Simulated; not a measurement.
According to PBE (plane waves, PAW), GaSe in the hexagonal phase (P6_3/mmc; Ga on 4f, Se on 4f) relaxes to a = 3.816 Å, c = 18.217 Å. Ga has 3 nearest neighbours from 2.50 Å (trigonal pyramidal); Se has 3 nearest neighbours from 2.50 Å (trigonal pyramidal). Against the elements it lies at -0.59 eV/atom, with no fitted shifts.

It is gapped at this level: 1.34 eV (smallest direct gap 1.36 eV). The valence maximum lies on the K–Γ line, 86 % of the way from K and the conduction minimum at Γ.

Measured, for comparison: gap (eV) 2.02 [temperature not stated; as given in Sangtae Kim, Miso Lee, Changho Hong et al., Scientific Data (2020), doi:10.1038/s41597-020-00723-8] against 1.34 (no spin–orbit coupling). The calculation is for a static lattice.

Symmetry was held in the PBE relaxation. The volume lies over 15 % above that of the usual cell of this phase: another minimum, or an error of the functional. A crystal of weakly bound layers computed without a dispersion correction: the cell and the soft elastic constants depend strongly on that. The references are the lowest solids computed at this level, not always the standard phases. Spin–orbit coupling is left out wherever it is not named.

Potentials: the later of the program's two PAW sets.
